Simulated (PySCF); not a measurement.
**CH2S (methanethial) at CCSD(T)/STO-3G**

What is the vertical ionisation energy of CH2S (methanethial) at CCSD(T)/STO-3G? Input form: a Python script.

The results are computed with PySCF 2.14.0.

15 further runs of the same task are left out: 7 that didn't finish, 8 set aside as unsound or not needed.

**Experimental background.**

Thioformaldehyde, $\mathrm{H_2CS}$: gas-phase measurements on the free molecule

The rotational constants of the ground vibrational state are the best established values. For the main isotopologue, made by pyrolysis of trimethylene sulfide, a combined fit of rotational and infrared data in Watson's S reduction gives $(B+C)/2 = 17175.74627 \pm 0.00015$ MHz, $(B-C)/4 = 261.624045 \pm 0.000017$ MHz and $A-(B+C)/2 = 274437.607 \pm 0.011$ MHz [2]. Uncertainties here and below are one standard deviation where they come from the fits. The separate constants are $A_0 = 291613.34$, $B_0 = 17698.994$ and $C_0 = 16652.498$ MHz [1].

For $\mathrm{H_2C^{34}S}$, $(B+C)/2$ is $16882.91166 \pm 0.00011$ MHz and $A-(B+C)/2$ is $274729.46 \pm 0.19$ MHz [2]. $\mathrm{H_2{}^{13}CS}$ has $B_0 = 16998.786$ and $C_0 = 16031.192$ MHz, and HDCS has $A_0 = 202715.3$, $B_0 = 16110.811$ and $C_0 = 14891.548$ MHz [1].

One shift is decisive when these constants are set beside a calculated geometry. The equilibrium constants are larger than the ground-state ones, by about 1 % in $A$ and about half a percent in $B$ and $C$, which is far more than the experimental uncertainty.

Four fundamentals of the main isotopologue come from the combined fit, which treats their upper states as interacting [2]:
- $\nu_4$ (out-of-plane bend): $990.182588 \pm 0.000019$ cm$^{-1}$
- $\nu_6$ ($\mathrm{CH_2}$ rock): $991.020207 \pm 0.000019$ cm$^{-1}$
- $\nu_3$ (C=S stretch): $1059.205183 \pm 0.000017$ cm$^{-1}$
- $\nu_2$ ($\mathrm{CH_2}$ bend): $1455.495737 \pm 0.000025$ cm$^{-1}$

The $\nu_4$ and $\nu_6$ levels lie only 0.84 cm$^{-1}$ apart, so a calculation can easily reverse their order.

The $\mathrm{CH_2}$ stretches, quoted from earlier infrared work, are at 2971.03 cm$^{-1}$ ($\nu_1$, symmetric) and 3024.62 cm$^{-1}$ ($\nu_5$, antisymmetric) [2]. Harmonic values for these two modes lie higher, by roughly 4 to 5 %.

Hyperfine structure in the rotational spectrum of $\mathrm{H_2C^{33}S}$ gives the $^{33}$S quadrupole coupling constants $\chi_{aa} = -11.889 \pm 0.012$, $\chi_{bb} = 49.967 \pm 0.016$ and $\chi_{cc} = -38.078 \pm 0.016$ MHz [1]. The tensor is traceless, so only two of the three are independent.

Two effective structures agree within their uncertainties. The $r_{I,\epsilon}$ fit to ground-state moments of inertia of several isotopologues gives $r(\mathrm{CS}) = 161.025 \pm 0.030$ pm, $r(\mathrm{CH}) = 109.246 \pm 0.021$ pm and an H–C–S angle of $121.562 \pm 0.012^\circ$ [1]. An earlier substitution structure, quoted in the same paper, has $161.08 \pm 0.09$ pm, $109.25 \pm 0.09$ pm and $121.57 \pm 0.03^\circ$ [1]. Neither is an equilibrium geometry.

The dipole moment, which lies along the $a$ axis, is 1.6491 D, a value that both papers take from earlier work [1][2].

The least secure value is $\nu_4$ of $\mathrm{H_2C^{34}S}$, $990.02140 \pm 0.00011$ cm$^{-1}$, obtained from Coriolis perturbations in the rotational spectrum [2]. The energies of the other three excited states were estimated and held fixed in that analysis [2]. The quoted uncertainty therefore depends on those estimates, and the true one is probably larger.

Sources

[1] "Laboratory spectroscopic study of isotopic thioformaldehyde, H$_{2}$CS, and determination of its equilibrium structure" (2018, arXiv:1812.01554)
[2] "Rotational spectroscopy of the thioformaldehyde isotopologues H$_2$CS and H$_2$C$^{34}$S in four interacting excited vibrational states and an account on the rotational spectrum of thioketene, H$_2$CCS" (2023, arXiv:2309.08992)

This is context; the session makes no direct comparison.

## 1. Starting point

CH2S: 4 atoms, total charge 0, spin state singlet. SMILES: `C=S`. The shape is that of a PBE0-D4/def2-TZVP optimisation.

Bond lengths: C1–S2 1.599 Å, C1–H3 1.090 Å, C1–H4 1.090 Å. Angles: S2–C1–H3 122.2°, S2–C1–H4 122.2°, H3–C1–H4 115.6°.

## 2. The energy at CCSD(T)/STO-3G

geometry.xyz reads:

```xyz
4
CH2S
C     -0.096100    -0.033540    -0.040190
S      1.308390     0.456540     0.547110
H     -0.972060    -0.177290     0.593080
H     -0.240220    -0.245710    -1.100000
```

run.py reads:

```python
from pyscf import gto, cc

mol = gto.M(
    atom='geometry.xyz',
    max_memory=1860,
    basis='sto-3g',
    verbose=4,
)

hf = mol.RHF()
hf.conv_tol = 1e-10
hf.kernel()
if not hf.converged:
    hf = hf.newton().run(hf.mo_coeff, hf.mo_occ)

mycc = cc.CCSD(hf, frozen=6)
mycc.kernel()
e_t = mycc.ccsd_t()
e_final = mycc.e_tot + e_t
print('E(%s) = %.9f' % ('CCSD(T)', e_final))
```

Launch:

```
$ OMP_NUM_THREADS=1 python run.py
```

What it wrote:

```text
PySCF version 2.14.0

[INPUT] num. atoms = 4
[INPUT] num. electrons = 24
[INPUT] charge = 0
[INPUT] spin (= nelec alpha-beta = 2S) = 0
[INPUT] symmetry False subgroup None
[INPUT] Mole.unit = angstrom
[INPUT] Symbol           X                Y                Z      unit          X                Y                Z       unit  Magmom
[INPUT]  1 C     -0.096100000000  -0.033540000000  -0.040190000000 AA   -0.181602680571  -0.063381414218  -0.075948092946 Bohr   0.0
[INPUT]  2 S      1.308390000000   0.456540000000   0.547110000000 AA    2.472498764120   0.862735564909   1.033888060011 Bohr   0.0
[INPUT]  3 H     -0.972060000000  -0.177290000000   0.593080000000 AA   -1.836927176645  -0.335029544624   1.120758769957 Bohr   0.0
[INPUT]  4 H     -0.240220000000  -0.245710000000  -1.100000000000 AA   -0.453950009643  -0.464324606067  -2.078698737022 Bohr   0.0

nuclear repulsion = 45.0283019022881
number of shells = 10
number of NR pGTOs = 48
number of NR cGTOs = 16
basis = sto-3g
ecp = {}

******** <class 'pyscf.scf.hf.RHF'> ********
method = RHF
initial guess = minao
damping factor = 0
level_shift factor = 0
DIIS = <class 'pyscf.scf.diis.CDIIS'>
diis_start_cycle = 1
diis_space = 8
diis_damp = 0
SCF conv_tol = 1e-10
SCF conv_tol_grad = None
SCF max_cycles = 50
direct_scf = True
direct_scf_tol = 1e-13
Set gradient conv threshold to 1e-05
Initial guess from minao.
init E= -431.544685632598
  HOMO = -0.19380274944235  LUMO = 0.0447923570340515  gap/eV = 6.49250
cycle= 1 E= -431.577099162345  delta_E= -0.0324  |g|= 0.457  |ddm|= 2.57
  HOMO = -0.150268264026437  LUMO = 0.17529185686271  gap/eV = 8.85894
cycle= 2 E= -431.628850685332  delta_E= -0.0518  |g|= 0.362  |ddm|=  1.2
  HOMO = -0.222794012485235  LUMO = 0.213708695343158  gap/eV = 11.87784
cycle= 3 E= -431.669629191209  delta_E= -0.0408  |g|= 0.0308  |ddm|= 0.478
  HOMO = -0.239058724220375  LUMO = 0.215060972109393  gap/eV = 12.35723
cycle= 4 E= -431.670191417958  delta_E= -0.000562  |g|= 0.00889  |ddm|= 0.0785
  HOMO = -0.239953904236303  LUMO = 0.212606683620444  gap/eV = 12.31480
cycle= 5 E= -431.670261760845  delta_E= -7.03e-05  |g|= 0.00328  |ddm|= 0.0305
  HOMO = -0.241007565944527  LUMO = 0.213563896238877  gap/eV = 12.36952
cycle= 6 E= -431.670269996743  delta_E= -8.24e-06  |g|= 0.000308  |ddm|= 0.0124
  HOMO = -0.241161672066312  LUMO = 0.213344199720851  gap/eV = 12.36773
cycle= 7 E= -431.670270076672  delta_E= -7.99e-08  |g|= 2.19e-05  |ddm|= 0.00127
  HOMO = -0.241163366295162  LUMO = 0.213360771009468  gap/eV = 12.36823
cycle= 8 E= -431.670270076993  delta_E= -3.21e-10  |g|= 2.75e-06  |ddm|= 9e-05
  HOMO = -0.241161710985745  LUMO = 0.213359657968839  gap/eV = 12.36816
cycle= 9 E= -431.670270076997  delta_E= -3.47e-12  |g|= 1.03e-07  |ddm|= 7.42e-06
  HOMO = -0.241161720290723  LUMO = 0.213359730216081  gap/eV = 12.36816
Extra cycle  E= -431.670270076997  delta_E= -2.84e-13  |g|= 2.52e-08  |ddm|= 2.22e-07
converged SCF energy = -431.670270076997

******** <class 'pyscf.cc.ccsd.CCSD'> ********
CC2 = 0
CCSD nocc = 6, nmo = 10
frozen orbitals 6
max_cycle = 50
direct = 0
conv_tol = 1e-07
conv_tol_normt = 1e-05
diis_space = 6
diis_start_cycle = 0
diis_start_energy_diff = 1e+09
Init t2, MP2 energy = -431.777030800665  E_corr(MP2) -0.106760723668189
Init E_corr(CCSD) = -0.106760723668189
cycle = 1  E_corr(CCSD) = -0.119742803250185  dE = -0.0129820796  norm(t1,t2) = 0.0561672
cycle = 2  E_corr(CCSD) = -0.125727647719178  dE = -0.00598484447  norm(t1,t2) = 0.0274368
cycle = 3  E_corr(CCSD) = -0.130844191088725  dE = -0.00511654337  norm(t1,t2) = 0.0148923
cycle = 4  E_corr(CCSD) = -0.131146293016127  dE = -0.000302101927  norm(t1,t2) = 0.00252497
cycle = 5  E_corr(CCSD) = -0.131016921460013  dE = 0.000129371556  norm(t1,t2) = 0.000783427
cycle = 6  E_corr(CCSD) = -0.131013081680215  dE = 3.8397798e-06  norm(t1,t2) = 8.77678e-05
cycle = 7  E_corr(CCSD) = -0.131012169171361  dE = 9.12508855e-07  norm(t1,t2) = 2.69872e-05
cycle = 8  E_corr(CCSD) = -0.131011734653608  dE = 4.34517752e-07  norm(t1,t2) = 7.49425e-06
cycle = 9  E_corr(CCSD) = -0.131011620297088  dE = 1.14356521e-07  norm(t1,t2) = 1.99599e-06
cycle = 10  E_corr(CCSD) = -0.131011620739907  dE = -4.42819448e-10  norm(t1,t2) = 4.52895e-07
CCSD converged
E(CCSD) = -431.8012816977368  E_corr = -0.131011620739907
CCSD(T) correction = -0.000937030956534411
E(CCSD(T)) = -431.802218729
```

It took 0.72 s on 1 thread of Arm Neoverse V2, shared host; peak memory 0.12 GiB.

## 3. The doublet cation at the same level

job.py reads:

```python
from pyscf import gto, scf, cc

molecule = gto.M(
    atom='''
C     -0.181603    -0.063381    -0.075948
S      2.472499     0.862736     1.033888
H     -1.836927    -0.335030     1.120759
H     -0.453950    -0.464325    -2.078699
''',
    spin=1,
    unit='bohr',
    basis='sto-3g',
    verbose=4,
    charge=1,
    max_memory=1860,
)

mf = scf.UHF(molecule)
mf.conv_tol = 1e-10
mf.kernel()
if not mf.converged:
    mf = mf.newton().run(mf.mo_coeff, mf.mo_occ)

mycc = cc.CCSD(mf, frozen=6)
mycc.kernel()
e_t = mycc.ccsd_t()
e_tot = mycc.e_tot + e_t
print('Final energy', e_tot)
```

Launch:

```
$ OMP_NUM_THREADS=1 python job.py
```

What it wrote:

```text
PySCF version 2.14.0

[INPUT] num. atoms = 4
[INPUT] num. electrons = 23
[INPUT] charge = 1
[INPUT] spin (= nelec alpha-beta = 2S) = 1
[INPUT] symmetry False subgroup None
[INPUT] Mole.unit = bohr
[INPUT] Symbol           X                Y                Z      unit          X                Y                Z       unit  Magmom
[INPUT]  1 C     -0.096100169035  -0.033539780805  -0.040189950815 AA   -0.181603000000  -0.063381000000  -0.075948000000 Bohr   0.0
[INPUT]  2 S      1.308390124822   0.456540230240   0.547109968244 AA    2.472499000000   0.862736000000   1.033888000000 Bohr   0.0
[INPUT]  3 H     -0.972059906524  -0.177290240975   0.593080121733 AA   -1.836927000000  -0.335030000000   1.120759000000 Bohr   0.0
[INPUT]  4 H     -0.240219994897  -0.245710208460  -1.100000139162 AA   -0.453950000000  -0.464325000000  -2.078699000000 Bohr   0.0

nuclear repulsion = 45.0282962386541
number of shells = 10
number of NR pGTOs = 48
number of NR cGTOs = 16
basis = sto-3g
ecp = {}

******** <class 'pyscf.scf.uhf.UHF'> ********
method = UHF
initial guess = minao
damping factor = 0
level_shift factor = 0
DIIS = <class 'pyscf.scf.diis.CDIIS'>
diis_start_cycle = 1
diis_space = 8
diis_damp = 0
SCF conv_tol = 1e-10
SCF conv_tol_grad = None
SCF max_cycles = 50
direct_scf = True
direct_scf_tol = 1e-13
number electrons alpha = 12  beta = 11
Set gradient conv threshold to 1e-05
init E= -431.544685031402
[... the frontier-level lines of each cycle are left out ...]

cycle= 1 E= -431.397612535827  delta_E= 0.147  |g|= 0.29  |ddm|= 1.85
cycle= 2 E= -431.438773978003  delta_E= -0.0412  |g|= 0.196  |ddm|= 0.618
cycle= 3 E= -431.466232994878  delta_E= -0.0275  |g|= 0.0329  |ddm|= 0.286
cycle= 4 E= -431.468959397223  delta_E= -0.00273  |g|= 0.017  |ddm|= 0.0975
cycle= 5 E= -431.470161205221  delta_E= -0.0012  |g|= 0.0161  |ddm|= 0.0608
cycle= 6 E= -431.470387021848  delta_E= -0.000226  |g|= 0.0163  |ddm|= 0.0113
cycle= 7 E= -431.465362591676  delta_E= 0.00502  |g|= 0.0139  |ddm|= 0.309
cycle= 8 E= -431.461759332696  delta_E= 0.0036  |g|= 0.0271  |ddm|= 0.353
cycle= 9 E= -431.465055165612  delta_E= -0.0033  |g|= 0.0174  |ddm|= 0.336
cycle= 10 E= -431.46594537215  delta_E= -0.00089  |g|= 0.0344  |ddm|= 0.127
[... cycles 11 to 40 left out ...]
cycle= 41 E= -431.463702147802  delta_E= 0.000862  |g|= 0.0112  |ddm|= 0.102
cycle= 42 E= -431.461086972863  delta_E= 0.00262  |g|= 0.0113  |ddm|= 0.312
cycle= 43 E= -431.462127153116  delta_E= -0.00104  |g|= 0.00942  |ddm|= 0.109
cycle= 44 E= -431.462401483434  delta_E= -0.000274  |g|= 0.00959  |ddm|= 0.0347
cycle= 45 E= -431.461571696238  delta_E= 0.00083  |g|= 0.0106  |ddm|= 0.0959
cycle= 46 E= -431.461583959567  delta_E= -1.23e-05  |g|= 0.0107  |ddm|= 0.00166
cycle= 47 E= -431.46193610589  delta_E= -0.000352  |g|= 0.0102  |ddm|= 0.0385
cycle= 48 E= -431.462786579339  delta_E= -0.00085  |g|= 0.0102  |ddm|= 0.107
cycle= 49 E= -431.462218409754  delta_E= 0.000568  |g|= 0.0101  |ddm|= 0.0733
cycle= 50 E= -431.461164807791  delta_E= 0.00105  |g|= 0.011  |ddm|= 0.115
SCF not converged.
SCF energy = -431.461164807791 after 50 cycles  <S^2> = 1.0070216  2S+1 = 2.2423395

******** <class 'pyscf.soscf.newton_ah.SecondOrderUHF'> ********
method = SecondOrderUHF
initial guess = minao
damping factor = 0
level_shift factor = 0
DIIS = <class 'pyscf.scf.diis.CDIIS'>
diis_start_cycle = 1
diis_space = 8
diis_damp = 0
SCF conv_tol = 1e-10
SCF conv_tol_grad = None
SCF max_cycles = 50
direct_scf = True
direct_scf_tol = 1e-13
number electrons alpha = 12  beta = 11
******** <class 'pyscf.scf.uhf.UHF'> Newton solver flags ********
SCF tol = 1e-10
conv_tol_grad = None
max. SCF cycles = 50
direct_scf = True
direct_scf_tol = 1e-13
max_cycle_inner = 12
max_stepsize = 0.05
ah_start_tol = 1e+09
ah_level_shift = 0
ah_conv_tol = 1e-12
ah_lindep = 1e-14
ah_start_cycle = 1
ah_max_cycle = 40
ah_grad_trust_region = 2.5
kf_interval = 4
kf_trust_region = 5
canonicalization = True
Set conv_tol_grad to 1e-05
Initial guess E= -431.461164807791  |g|= 0.0109727
macro= 0  E= -431.463651369366  delta_E= -0.00248656  |g|= 0.0109727  2 KF 7 JK
macro= 1  E= -431.465861658185  delta_E= -0.00221029  |g|= 0.0323303  3 KF 15 JK
macro= 2  E= -431.481602120484  delta_E= -0.0157405  |g|= 0.00645397  3 KF 11 JK
macro= 3  E= -431.481605187045  delta_E= -3.06656e-06  |g|= 8.16408e-06  3 KF 10 JK
macro= 4  E= -431.481605187045  delta_E= 1.13687e-13  |g|= 1.67247e-06  1 KF 2 JK
Canonicalize SCF orbitals
macro X = 5  E=-431.481605187045  |g|= 1.67247e-06  total 13 KF 51 JK
converged SCF energy = -431.481605187045  <S^2> = 1.2091548  2S+1 = 2.4159096

******** <class 'pyscf.cc.uccsd.UCCSD'> ********
CC2 = 0
CCSD nocc = (np.int64(6), np.int64(5)), nmo = (10, 10)
frozen orbitals 6
max_cycle = 50
direct = 0
conv_tol = 1e-07
conv_tol_normt = 1e-06
diis_space = 6
diis_start_cycle = 0
diis_start_energy_diff = 1e+09
Init t2, MP2 energy = -0.0671610280672751
Init E_corr(UCCSD) = -0.0671610280680986
cycle = 1  E_corr(UCCSD) = -0.0806808388308897  dE = -0.0135198108  norm(t1,t2) = 0.0786081
cycle = 2  E_corr(UCCSD) = -0.0876294940681361  dE = -0.00694865524  norm(t1,t2) = 0.0554644
cycle = 3  E_corr(UCCSD) = -0.103111878831955  dE = -0.0154823848  norm(t1,t2) = 0.0449449
cycle = 4  E_corr(UCCSD) = -0.105408032058817  dE = -0.00229615323  norm(t1,t2) = 0.0201606
cycle = 5  E_corr(UCCSD) = -0.106628885027758  dE = -0.00122085297  norm(t1,t2) = 0.00704411
cycle = 6  E_corr(UCCSD) = -0.106892652695908  dE = -0.000263767668  norm(t1,t2) = 0.00461587
cycle = 7  E_corr(UCCSD) = -0.106941709832536  dE = -4.90571366e-05  norm(t1,t2) = 0.00278734
cycle = 8  E_corr(UCCSD) = -0.107146495949973  dE = -0.000204786117  norm(t1,t2) = 0.00136284
cycle = 9  E_corr(UCCSD) = -0.107146991525821  dE = -4.95575847e-07  norm(t1,t2) = 0.000313804
cycle = 10  E_corr(UCCSD) = -0.107140371712905  dE = 6.61981292e-06  norm(t1,t2) = 0.000110373
cycle = 11  E_corr(UCCSD) = -0.107138757158517  dE = 1.61455439e-06  norm(t1,t2) = 3.90056e-05
cycle = 12  E_corr(UCCSD) = -0.107140643959467  dE = -1.88680095e-06  norm(t1,t2) = 1.18892e-05
cycle = 13  E_corr(UCCSD) = -0.107141247435715  dE = -6.03476248e-07  norm(t1,t2) = 3.55085e-06
cycle = 14  E_corr(UCCSD) = -0.107141183728961  dE = 6.37067537e-08  norm(t1,t2) = 1.78618e-06
cycle = 15  E_corr(UCCSD) = -0.107141055681932  dE = 1.2804703e-07  norm(t1,t2) = 7.19226e-07
cycle = 16  E_corr(UCCSD) = -0.107141004347665  dE = 5.13342662e-08  norm(t1,t2) = 3.15344e-07
UCCSD converged
E(UCCSD) = -431.5887461913928  E_corr = -0.1071410043476654
UCCSD(T) correction = -0.00128787488698695
Final energy -431.59003406627977
```

Run time: 0.91 s. Hardware: 1 thread of Arm Neoverse V2, shared host; peak memory 0.12 GiB.

## 4. Results

At CCSD(T)/STO-3G, 6 core orbitals frozen:

```
                                                                  quantity          value
                                                singlet CH2S: total energy  -431.80222 Eh
                        singlet CH2S: dipole moment (Hartree–Fock density)         0.87 D
                         singlet CH2S: HOMO energy (Hartree–Fock orbitals)       -6.56 eV
                         singlet CH2S: LUMO energy (Hartree–Fock orbitals)        5.81 eV
                       singlet CH2S: HOMO–LUMO gap (Hartree–Fock orbitals)       12.37 eV
                 singlet CH2S: correlation energy (6 core orbitals frozen)     -131.9 mEh
                                              singlet CH2S: (T) correction      -0.94 mEh
                                               singlet CH2S: T1 diagnostic          0.008
                                              doublet cation: total energy  -431.59003 Eh
doublet cation: HOMO energy (Hartree–Fock orbitals) (highest over α and β)      -19.01 eV
 doublet cation: LUMO energy (Hartree–Fock orbitals) (lowest over α and β)       -4.81 eV
               doublet cation: correlation energy (6 core orbitals frozen)     -108.4 mEh
                                            doublet cation: (T) correction      -1.29 mEh
                         doublet cation: ⟨S²⟩ of the reference determinant          1.209
                                             doublet cation: T1 diagnostic          0.069
                        vertical ionisation energy (to the doublet cation)       5.774 eV
```

**Reading.** Removing an electron at fixed nuclei costs 5.77 eV (557 kJ/mol). In a minimal basis such a difference can be off by several eV, whatever the method. Mulliken charges (singlet CH2S) of the mean-field density run from -0.23 on C1 to +0.11 on S2. The triples (singlet CH2S) make up 0.7 % of the correlation energy. ⟨S²⟩ (doublet cation) is 1.21 where a pure doublet has 0.75: the reference is spin-contaminated. The T1 diagnostic (doublet cation) of 0.069 is above the customary mark for such species, so a single reference may not serve.
